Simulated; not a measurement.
Chalcopyrite CdSnP2, treated with PBE-D3(BJ) (PAW).

Settings: plane-wave cutoff 520 eV, 8×8×8 k mesh, Fermi–Dirac smearing 0.01 eV, scalar-relativistic PAW data made under PBE.

Response to compression and expansion (c/a stays at 1.958):

Shape and atoms are relaxed at each volume.

```
V (Å³/atom)  P (GPa)  direct gap at Γ (eV)
-----------  -------  --------------------
24.214          2.83                 0.602
24.719          1.32                 0.508
25.223         -0.02                 0.417
25.728         -1.21                 0.329
26.232         -2.28                 0.242
```

A straight line through the gaps at Γ against ln V gives a volume deformation potential dE_g(Γ)/d ln V of -4.5 eV: the gap at Γ widens under compression.

Measured, for comparison: band gap 1.17 eV (temperature not stated, not corrected to a static lattice, direct or pseudo-direct at Γ; as tabulated in Ghosh et al. (2024), arXiv:2401.16805).

Note: the relaxation could not lower the start's symmetry, so the cell can be a saddle point above a distorted one; the bulk modulus comes from volumes at which shape and atoms were relaxed.

Spin–orbit coupling is not included.
